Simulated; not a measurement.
# BHO (singlet): one geometry, many settings at distance B1–H3 = 1.580 Å

Aim: run BHO (singlet) at one geometry under a spread of methods and options, and see what each costs and gives.

The runs use an electronic-structure code, Gaussian basis; the settings change from run to run.

27 further runs of the same task are left out: 4 for a known fault of the program, 2 for a mislabelled method, 16 that didn't finish, 5 set aside as unsound or not needed.

## 1. The geometry

The geometry derives from a PBE0/def2-TZVP stationary point (not a proven minimum). One bond is set to the value named and the two fragments are kept rigid.

3 atoms, charge 0, spin multiplicity 1.

Atoms are counted from 1 here; the program's logs count them from 0.

Bond lengths: B1–O2 1.198 Å.

## 2. MP2 on RHF/def2-SVP

The input, in.yaml:

```yaml
crystal:
  periodic: [false, false, false]
  atoms:
    - {symbol: B, position_ang: [0.000000, 0.000000, -0.127346]}
    - {symbol: O, position_ang: [0.000000, 0.000000, -1.325307]}
    - {symbol: H, position_ang: [0.000000, 0.000000, 1.452654]}
basis:
  gaussian: {orbitals: def2-SVP, point_charges: [{charge: -1.00, position_ang: [3.717, 0.362, 0.040]}]}
magnetization: {spin_polarized: false}
correlation: {method: mp2, electrons: all}
accuracy: high
scf: {lower_state_search: off}
output: {forces: true}
```

Command:

```bash
$ dft run in.yaml --threads 1 --pin off --events-out ev --progress --plain --max-ram 2393MiB
```

Output:

```text
Functional definition: HF
  name "HF"
  cite "Fock, Z. Phys. 61, 126 (1930) doi:10.1007/BF01340294"
  parent pbe
  exchange = exact_x
  correlation = 0
these checks for a lower state are left out or cut short: starts, cluster_reference, orbital_swaps, neighbouring_geometries, increment
625 factors; integrals over basis functions are off by at most 3.5e-9 eV
mean field evaluation 1: about -2718.5106 eV, gradient 4.1e1 eV
mean field evaluation 2: about -2718.5128 eV, gradient 4.1e1 eV
mean field evaluation 4: about -2722.3246 eV, gradient 2.4e0 eV
mean field evaluation 8: about -2722.3599 eV, gradient 1.6e-4 eV
mean field -2722.35990782 eV, -100.0448813307 hartree, gradient 2.3e-8 eV, S^2 0.000000; 0 other end points of the search recorded, 0 dependent functions left out
reference -2722.35990782 eV, -100.0448813307 hartree; 7, 7 occupied and 26, 26 virtual orbitals, 625 factors
second order -7.44819818 eV of doubles, -0.00000000 eV of singles
the calculation of the forces begins
Total energy: -2729.80810601 eV, -100.3185975654 hartree
Atom 0 at     0.000000     0.000000    -0.127346 Å, force     0.549930     0.053558     6.129310 eV/Å
Atom 1 at     0.000000     0.000000    -1.325307 Å, force    -0.369730    -0.036008    -1.487330 eV/Å
Atom 2 at     0.000000     0.000000     1.452654 Å, force    -0.053038    -0.005165    -4.732871 eV/Å
Dipole moment:     0.106184     0.010341     0.468516 e Å
Checks for a lower state left out: starts, cluster_reference, orbital_swaps, neighbouring_geometries, increment
```

It took 0.36 s on 1 thread of Arm Neoverse V1, shared host.

## 3. CCSD on UHF/6-31G

The input, in.yaml:

```yaml
crystal:
  periodic: [false, false, false]
  atoms:
    - {symbol: B, position_ang: [0.000000, 0.000000, -0.127346]}
    - {symbol: O, position_ang: [0.000000, 0.000000, -1.325307]}
    - {symbol: H, position_ang: [0.000000, 0.000000, 1.452654]}
basis:
  gaussian: {orbitals: 6-31G}
magnetization: {spin_polarized: true, initial_magnetization: 0}
correlation: {method: ccsd, electrons: valence}
output: {forces: true}
```

Same command.

Output (excerpt; [...] marks lines left out):

```text
Functional definition: HF
  name "HF"
  cite "Fock, Z. Phys. 61, 126 (1930) doi:10.1007/BF01340294"
  parent pbe
[...]
233 factors; integrals over basis functions are off by at most 2.3e-4 eV
[...]
mean field -2722.88994958 eV, -100.0643600061 hartree, gradient 1.6e-6 eV, S^2 0.000000; 0 other end points of the search recorded, 0 dependent functions left out
2 core orbitals not correlated: weight in the atoms' cores, before any rotation towards them, 1.000 or more for the frozen orbitals, at most 0.000 for the correlated occupied ones
reference -2722.88994958 eV, -100.0643600061 hartree; 5, 5 occupied and 13, 13 virtual orbitals, 233 factors
second order -5.40024449 eV of doubles, -0.00000000 eV of singles
cycle   1  -5.10875916 eV  change    2.9e-1 eV  update   1.1e-1
[...]
cycle  12  -5.54769430 eV  change   -4.7e-7 eV  update   5.2e-7
[...]
Total energy: -2728.43764389 eV, -100.2682340114 hartree
Atom 0 at     0.000000     0.000000    -0.127346 Å, force    -0.000000    -0.000000     7.132373 eV/Å
Atom 1 at     0.000000     0.000000    -1.325307 Å, force    -0.000000     0.000000    -2.999807 eV/Å
Atom 2 at     0.000000     0.000000     1.452654 Å, force    -0.000000    -0.000000    -4.132566 eV/Å
Dipole moment:     0.000000     0.000000     0.521932 e Å
```

Wall time 0.36 s (1 thread of Arm Neoverse V1, shared host).

From the report: ⟨S²⟩ of the determinant 0.000 (pure singlet: 0.00); correlation -5.5477 eV; T1 0.024; largest double amplitude 0.13.

## 4. HF/6-31G

Changes to in.yaml since step 3:

```diff
@@ -9,3 +9,4 @@
 magnetization: {spin_polarized: true, initial_magnetization: 0}
-correlation: {method: ccsd, electrons: valence}
-output: {forces: true}
+hamiltonian: {xc: hf}
+scf: {lower_state_search: full}
+output: {orbitals: {seedname: orbitals}}
```

Same command.

Output:

```text
Functional definition: HF
  name "HF"
  cite "Fock, Z. Phys. 61, 126 (1930) doi:10.1007/BF01340294"
  parent pbe
  exchange = exact_x
  correlation = 0
233 factors; integrals over basis functions are off by at most 2.3e-4 eV
mean field evaluation 1: about -2719.0082 eV, gradient 2.9e1 eV
mean field evaluation 2: about -2719.0129 eV, gradient 2.9e1 eV
mean field evaluation 4: about -2722.8545 eV, gradient 1.6e0 eV
mean field evaluation 8: about -2722.8900 eV, gradient 1.5e-4 eV
mean field -2722.88994958 eV, -100.0643600061 hartree, gradient 2.8e-5 eV, S^2 0.000000; 0 other end points of the search recorded, 0 dependent functions left out
reference -2722.88994958 eV, -100.0643600061 hartree; 7, 7 occupied and 13, 13 virtual orbitals, 233 factors
Total energy: -2722.88994958 eV, -100.0643600061 hartree
```

Wall time 0.09 s (1 thread of Arm Neoverse V1, shared host).

From the report: ⟨S²⟩ of the determinant 0.000 (pure singlet: 0.00).

## 5. BCCD on RHF/6-31G

The input, in.yaml:

```yaml
crystal:
  periodic: [false, false, false]
  atoms:
    - {symbol: B, position_ang: [0.000000, 0.000000, -0.127346]}
    - {symbol: O, position_ang: [0.000000, 0.000000, -1.325307]}
    - {symbol: H, position_ang: [0.000000, 0.000000, 1.452654]}
basis:
  gaussian: {orbitals: 6-31G}
magnetization: {spin_polarized: false}
correlation: {method: bccd, electrons: valence}
accuracy: high
output: {forces: true}
```

Same command.

Output (excerpt; [...] marks lines left out):

```text
Functional definition: HF
  name "HF"
  cite "Fock, Z. Phys. 61, 126 (1930) doi:10.1007/BF01340294"
  parent pbe
[...]
406 factors; integrals over basis functions are off by at most 3.3e-9 eV
[...]
mean field -2722.89006573 eV, -100.0643642745 hartree, gradient 8.5e-9 eV, S^2 0.000000; 0 other end points of the search recorded, 0 dependent functions left out
2 core orbitals not correlated: weight in the atoms' cores, before any rotation towards them, 1.000 or more for the frozen orbitals, at most 0.000 for the correlated occupied ones
reference -2722.89006573 eV, -100.0643642745 hartree; 5, 5 occupied and 13, 13 virtual orbitals, 406 factors
second order -5.40031103 eV of doubles, -0.00000000 eV of singles
cycle   1  -5.05625725 eV  change    3.4e-1 eV  update   1.1e-1
[...]
cycle  21  -5.49991826 eV  change   3.2e-10 eV  update  5.7e-10
[...]
Total energy: -2728.38998399 eV, -100.2664825425 hartree
Atom 0 at     0.000000     0.000000    -0.127346 Å, force     0.000000    -0.000000     6.962760 eV/Å
Atom 1 at     0.000000     0.000000    -1.325307 Å, force    -0.000000     0.000000    -2.824486 eV/Å
Atom 2 at     0.000000     0.000000     1.452654 Å, force    -0.000000     0.000000    -4.138274 eV/Å
Dipole moment:     0.000000     0.000000     0.526678 e Å
```

It took 0.45 s on 1 thread of Arm Neoverse V1, shared host.

From the report: correlation -5.4999 eV; largest double amplitude 0.13.

## 6. HF/6-31G

Changes to in.yaml since step 5:

```diff
@@ -7,6 +7,5 @@
 basis:
-  gaussian: {orbitals: 6-31G}
+  gaussian: {orbitals: 6-31G, point_charges: [{charge: 0.50, position_ang: [4.358, 0.577, -0.927]}]}
 magnetization: {spin_polarized: false}
-correlation: {method: bccd, electrons: valence}
-accuracy: high
-output: {forces: true}
+hamiltonian: {xc: hf}
+output: {orbitals: {seedname: orbitals}}
```

The command is unchanged.

Output:

```text
Functional definition: HF
  name "HF"
  cite "Fock, Z. Phys. 61, 126 (1930) doi:10.1007/BF01340294"
  parent pbe
  exchange = exact_x
  correlation = 0
233 factors; integrals over basis functions are off by at most 2.3e-4 eV
mean field evaluation 1: about -2719.0140 eV, gradient 4.1e1 eV
mean field evaluation 2: about -2719.0187 eV, gradient 4.1e1 eV
mean field evaluation 4: about -2722.8697 eV, gradient 2.2e0 eV
mean field evaluation 8: about -2722.9045 eV, gradient 2.0e-4 eV
mean field -2722.90454618 eV, -100.0648964210 hartree, gradient 2.5e-5 eV, S^2 0.000000; 0 other end points of the search recorded, 0 dependent functions left out
reference -2722.90454618 eV, -100.0648964210 hartree; 7, 7 occupied and 13, 13 virtual orbitals, 233 factors
Total energy: -2722.90454618 eV, -100.0648964210 hartree
```

It took 0.09 s on 1 thread of Arm Neoverse V1, shared host.

## 7. CISDT/STO-3G

The input, in.yaml:

```yaml
crystal:
  periodic: [false, false, false]
  atoms:
    - {symbol: B, position_ang: [0.000000, 0.000000, -0.127346]}
    - {symbol: O, position_ang: [0.000000, 0.000000, -1.325307]}
    - {symbol: H, position_ang: [0.000000, 0.000000, 1.452654]}
basis:
  gaussian: {orbitals: STO-3G}
correlation: {active_space: {ras: {orbitals: [5, 0, 4], electrons: 10, max_holes: 3, max_particles: 3}, fixed_orbitals: true}}
output: {forces: true}
```

The command is unchanged.

Output (excerpt; [...] marks lines left out):

```text
Functional definition: HF
  name "HF"
  cite "Fock, Z. Phys. 61, 126 (1930) doi:10.1007/BF01340294"
  parent pbe
[...]
148 factors; integrals over basis functions are off by at most 4.2e-5 eV
[...]
mean field -2687.05887522 eV, -98.7475923103 hartree, gradient 2.8e-6 eV, S^2 0.000000; 0 other end points of the search recorded, 0 dependent functions left out
reference -2687.05887522 eV, -98.7475923103 hartree; 7, 7 occupied and 4, 4 virtual orbitals, 148 factors
state -2691.11349801 eV, -98.8965969496 hartree
[...]
Total energy: -2691.11349801 eV, -98.8965969496 hartree
Atom 0 at     0.000000     0.000000    -0.127346 Å, force    -0.000000    -0.000000     7.662086 eV/Å
Atom 1 at     0.000000     0.000000    -1.325307 Å, force     0.000000     0.000000    -1.784146 eV/Å
Atom 2 at     0.000000     0.000000     1.452654 Å, force     0.000000     0.000000    -5.877940 eV/Å
Dipole moment:    -0.000000    -0.000000     0.234857 e Å
```

It took 0.15 s on 1 thread of Arm Neoverse V1, shared host.

From the report: 791 determinants.

## 8. MP2 on UHF/6-31G

The input, in.yaml:

```yaml
crystal:
  periodic: [false, false, false]
  atoms:
    - {symbol: B, position_ang: [0.000000, 0.000000, -0.127346]}
    - {symbol: O, position_ang: [0.000000, 0.000000, -1.325307]}
    - {symbol: H, position_ang: [0.000000, 0.000000, 1.452654]}
basis:
  gaussian: {orbitals: 6-31G}
magnetization: {spin_polarized: true, initial_magnetization: 0}
hamiltonian: {pseudopotentials: {relativity: scalar}}
correlation: {method: mp2, electrons: outside_noble_gas}
```

Same command.

Output:

```text
Functional definition: HF
  name "HF"
  cite "Fock, Z. Phys. 61, 126 (1930) doi:10.1007/BF01340294"
  parent pbe
  exchange = exact_x
  correlation = 0
233 factors; integrals over basis functions are off by at most 2.3e-4 eV
mean field evaluation 1: about -2720.5116 eV, gradient 2.9e1 eV
mean field evaluation 2: about -2720.5163 eV, gradient 2.9e1 eV
mean field evaluation 4: about -2724.3594 eV, gradient 1.6e0 eV
mean field evaluation 8: about -2724.3948 eV, gradient 1.6e-4 eV
mean field -2724.39480420 eV, -100.1196623933 hartree, gradient 1.6e-6 eV, S^2 0.000000; 0 other end points of the search recorded, 0 dependent functions left out
2 core orbitals not correlated: weight in the atoms' cores, before any rotation towards them, 1.000 or more for the frozen orbitals, at most 0.000 for the correlated occupied ones
reference -2724.39480420 eV, -100.1196623933 hartree; 5, 5 occupied and 13, 13 virtual orbitals, 233 factors
second order -5.40205613 eV of doubles, -0.00000000 eV of singles
Total energy: -2729.79686033 eV, -100.3181842944 hartree
Relativity: scalar
```

It took 0.09 s on 1 thread of Arm Neoverse V1, shared host.

From the report: ⟨S²⟩ of the determinant 0.000 (pure singlet: 0.00).

## 9. CCSDT on UHF/6-31G

Changes to in.yaml since step 8:

```diff
@@ -9,3 +9,4 @@
 magnetization: {spin_polarized: true, initial_magnetization: 0}
-hamiltonian: {pseudopotentials: {relativity: scalar}}
-correlation: {method: mp2, electrons: outside_noble_gas}
+correlation: {method: ccsdt, electrons: outside_noble_gas, diis_vectors: 1}
+scf: {lower_state_search: off}
+output: {forces: true}
```

Launched as before.

Output (excerpt; [...] marks lines left out):

```text
Functional definition: HF
  name "HF"
  cite "Fock, Z. Phys. 61, 126 (1930) doi:10.1007/BF01340294"
  parent pbe
[...]
386 factors; integrals over basis functions are off by at most 1.7e-7 eV
[...]
mean field -2722.89006572 eV, -100.0643642741 hartree, gradient 1.6e-6 eV, S^2 0.000000; 0 other end points of the search recorded, 0 dependent functions left out
2 core orbitals not correlated: weight in the atoms' cores, before any rotation towards them, 1.000 or more for the frozen orbitals, at most 0.000 for the correlated occupied ones
reference -2722.89006572 eV, -100.0643642741 hartree; 5, 5 occupied and 13, 13 virtual orbitals, 386 factors
second order -5.40031099 eV of doubles, -0.00000000 eV of singles
cycle   1  -5.10879331 eV  change    2.9e-1 eV  update   1.2e-1
[...]
cycle  26  -5.76223372 eV  change   -4.1e-7 eV  update   2.5e-7
[...]
Total energy: -2728.65229944 eV, -100.2761224576 hartree
Atom 0 at     0.000000     0.000000    -0.127346 Å, force    -0.000000     0.000000     7.638850 eV/Å
Atom 1 at     0.000000     0.000000    -1.325307 Å, force     0.000000     0.000000    -3.571297 eV/Å
Atom 2 at     0.000000     0.000000     1.452654 Å, force     0.000000     0.000000    -4.067553 eV/Å
Dipole moment:    -0.000000     0.000000     0.503321 e Å
Checks for a lower state left out: starts, cluster_reference, orbital_swaps, neighbouring_geometries, increment
```

It took 4.7 s on 1 thread of Arm Neoverse V1, shared host.

From the report: ⟨S²⟩ of the determinant 0.000 (pure singlet: 0.00); correlation -5.7622 eV; T1 0.021; largest double amplitude 0.13.

## 10. CASSCF(2,4)/cc-pVDZ

The input, in.yaml:

```yaml
crystal:
  periodic: [false, false, false]
  atoms:
    - {symbol: B, position_ang: [0.000000, 0.000000, -0.127346]}
    - {symbol: O, position_ang: [0.000000, 0.000000, -1.325307]}
    - {symbol: H, position_ang: [0.000000, 0.000000, 1.452654]}
basis:
  gaussian: {orbitals: cc-pVDZ, fitting: {mean_field: def2-universal-jkfit}}
correlation: {active_space: {window: {electrons: 2, orbitals: 4}}}
accuracy: high
output: {forces: true}
```

Launched as before.

Output:

```text
Functional definition: HF
  name "HF"
  cite "Fock, Z. Phys. 61, 126 (1930) doi:10.1007/BF01340294"
  parent pbe
  exchange = exact_x
  correlation = 0
170 factors; integrals over basis functions are off by at most 4.2e-1 eV
mean field evaluation 1: about -2720.7305 eV, gradient 4.0e1 eV
mean field evaluation 2: about -2721.9302 eV, gradient 3.8e1 eV
mean field evaluation 4: about -2724.4966 eV, gradient 5.6e-1 eV
mean field -2724.49863680 eV, -100.1234781708 hartree, gradient 1.1e-8 eV, S^2 0.000000; 0 other end points of the search recorded, 0 dependent functions left out
reference -2724.49863680 eV, -100.1234781708 hartree; 7, 7 occupied and 26, 26 virtual orbitals, 170 factors
state -2725.21439262 eV, -100.1497817123 hartree
the calculation of the forces begins
Total energy: -2725.21439262 eV, -100.1497817123 hartree
Atom 0 at     0.000000     0.000000    -0.127346 Å, force    -0.000000     0.000000     4.057638 eV/Å
Atom 1 at     0.000000     0.000000    -1.325307 Å, force     0.000000    -0.000000     0.931282 eV/Å
Atom 2 at     0.000000     0.000000     1.452654 Å, force     0.000000    -0.000000    -4.988920 eV/Å
Dipole moment:     0.000000    -0.000000     0.585090 e Å
```

It took 0.45 s on 1 thread of Arm Neoverse V1, shared host.

From the report: 16 determinants; active occupations 1.96, 0.04, 0.00, 0.00.

## 11. All runs side by side

Where basis and cores are those of an earlier FCI/6-31G run (-2728.6656 eV), and the state is the same kind, the miss against it is given.

```tsv
level	correlated	functions	energy (eV)	from FCI (meV)	time
MP2 on RHF/def2-SVP (beside a point charge)	all	33	-2729.8081		0.36 s
CCSD on UHF/6-31G	valence	20	-2728.4376	227.9	0.36 s
HF/6-31G		20	-2722.8899	5775.6	0.09 s
BCCD on RHF/6-31G	valence	20	-2728.3900	275.6	0.45 s
HF/6-31G (beside a point charge)		20	-2722.9045		0.09 s
CISDT/STO-3G	valence	11	-2691.1135		0.15 s
MP2 on UHF/6-31G (relativity set)	outside noble gas	20	-2729.7969		0.09 s
CCSDT on UHF/6-31G	outside noble gas	20	-2728.6523	13.3	4.7 s
CASSCF(2,4)/cc-pVDZ		33	-2725.2144		0.45 s
```

## 12. What came out

```
quantity                      value
    runs                          9
quickest           HF/6-31G, 0.09 s
 slowest  CCSDT on UHF/6-31G, 4.7 s
```

In words: Total energies in different bases, with other cores or another treatment of relativity can't be set against each other. CCSDT on UHF/6-31G took 52 times as long as HF/6-31G; the jobs differ in more than the method. Among the correlated runs with a miss given, it spans +13 to +276 meV. Hartree-Fock, CASSCF and CASCI lack dynamic correlation by design.
